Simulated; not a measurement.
With plane-wave PAW PBEsol, CsCl in the CsCl type structure (Pm-3m) relaxes to a = 4.069 Å. Cs has 8 nearest neighbours from 3.52 Å (cubic); Cl has 8 nearest neighbours from 3.52 Å (cubic). Against the elements it lies at -1.96 eV/atom, with no fitted shifts.

The Kohn–Sham gap is 5.23 eV (direct). The valence maximum lies at Γ and the conduction minimum at Γ. HSE06 on the same cell gives 6.64 eV. Gap from PBEsol with spin–orbit coupling: 5.15 eV.

An equation-of-state fit gives a bulk modulus of 18.5 GPa.

Measured, for comparison: B₀ (GPa) 18.2 [room temperature; as given in arXiv:1605.08080] against 18.5; ΔH_f (eV/atom) -2.29 [room temperature; 298 K; as given in McBride, Gordon, Reno, NASA TM-4513 (1993)] against -1.96. The calculation is for a static lattice.

The cell was relaxed with PBEsol under the symmetry of its start. The references are the lowest solids computed at this level, not always the standard phases (solids in place of the gases). Scalar-relativistic: spin–orbit coupling is off unless named, which matters more the heavier the elements.

Potentials: the earlier of the program's two PAW sets. The files were generated under PBE; for other functionals the program regenerates the frozen cores, and for LDA and PBEsol the local potential too.
